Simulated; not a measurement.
# BSi (doublet): inputs that go wrong at distance Si1–B2 = 1.919 Å

2 inputs are run for BSi (doublet) as typed; the log has to tell whether the result can be used and what must change.

Method: the settings change from run to run; program: unnamed code, Gaussian basis.

26 further runs of the same task are left out: 5 for a known fault of the program, 17 that didn't finish, 4 set aside as unsound or not needed.

### Step 1. The geometry

The geometry derives from a PBE0/def2-TZVP stationary point (not a proven minimum). One bond is set to the value named and the two fragments are kept rigid.

2 atoms, charge 0, spin multiplicity 2.

Atoms are counted from 1 here; the program's logs count them from 0.

Bond lengths: Si1–B2 1.919 Å.

As a file:

```xyz
2
BSi
Si    0.0000    0.0000    0.0000
B     0.0000    0.0000    1.9192
```

### Step 2. Attempt 1

Input file in.yaml:

```yaml
crystal:
  periodic: [false, false, false]
  atoms:
    - {symbol: Si, position_ang: [0.000000, 0.000000, 0.000000]}
    - {symbol: B, position_ang: [0.000000, 0.000000, 1.919159]}
basis:
  gaussian: {orbitals: def2-SVP}
correlation: {active_space: {window: {electrons: 3, orbitals: 3}}}
accuracy: high
magnetization: {spin_polarized: true, initial_magnetization: 1}
```

Started as:

```console
dft run in.yaml --threads 1 --pin off --events-out ev --progress --plain --max-ram 2393MiB
```

What it wrote:

```text
Error: invalid value for `correlation.active_space`: it starts from restricted Hartree–Fock orbitals; set hamiltonian.xc: hf without magnetization.spin_polarized
```

Wall time 0.03 s (1 thread of Arm Neoverse V1, shared host).

**Diagnosis.** The run was refused. An active space is asked on unrestricted orbitals. Fix: drop spin_polarized: true.

### Step 3. Attempt 2

Input file in.yaml:

```yaml
crystal:
  periodic: [false, false, false]
  atoms:
    - {symbol: Si, position_ang: [0.000000, 0.000000, 0.000000]}
    - {symbol: B, position_ang: [0.000000, 0.000000, 1.919159]}
basis:
  gaussian: {orbitals: cc-pVTZ}
magnetization: {spin_polarized: false, initial_magnetization: 1}
correlation: {active_space: {ras: {orbitals: [3, 1, 54], electrons: 4, max_holes: 2, max_particles: 2}, fixed_orbitals: true}}
accuracy: high
scf: {omitted_lower_state_checks: [cluster_reference]}
output: {forces: true}
```

Launched as before.

What it wrote:

```text
Functional definition: HF
  name "HF"
  cite "Fock, Z. Phys. 61, 126 (1930) doi:10.1007/BF01340294"
  parent pbe
  exchange = exact_x
  correlation = 0
these checks for a lower state are left out or cut short: cluster_reference
894 factors; integrals over basis functions are off by at most 3.2e-9 eV
mean field evaluation 1: about -8527.3607 eV, gradient 5.7e0 eV
mean field evaluation 2: about -8527.3642 eV, gradient 5.7e0 eV
mean field evaluation 4: about -8527.6403 eV, gradient 1.8e0 eV
mean field evaluation 8: about -8527.7068 eV, gradient 1.4e-1 eV
mean field evaluation 16: about -8527.7075 eV, gradient 2.4e-8 eV
mean field evaluation 32: about -8528.0696 eV, gradient 5.1e-3 eV
mean field evaluation 64: about -8527.7075 eV, gradient 4.6e-5 eV
mean field evaluation 96: about -8527.1036 eV, gradient 8.6e0 eV
mean field evaluation 128: about -8527.7119 eV, gradient 6.9e-2 eV
mean field evaluation 160: about -8528.0684 eV, gradient 3.8e-1 eV
mean field evaluation 192: about -8527.7075 eV, gradient 2.2e-2 eV
mean field -8528.49626067 eV, -313.4164567572 hartree, gradient 1.9e-8 eV, S^2 0.750000; 15 other end points of the search recorded, 0 dependent functions left out
reference -8528.49626067 eV, -313.4164567572 hartree; 10, 9 occupied and 54, 55 virtual orbitals, 894 factors
Error: 4 electrons in 58 orbitals form no window around the highest filled level of the reference
```

It took 3.6 s on 1 thread of Arm Neoverse V1, shared host.

Diagnosis: The run stopped with an error. The electron count of the restricted space is wrong. To mend it, count the correlated electrons again.

### Step 4. Summary

```tsv
attempt	level	ended	cause	time
1	CASSCF(3,3)/def2-SVP	refused	an active space is asked on unrestricted orbitals	0.03 s
2	CISD/cc-pVTZ	stopped by an error	the electron count of the restricted space is wrong	3.6 s
```

1 refused, 1 stopped by an error.
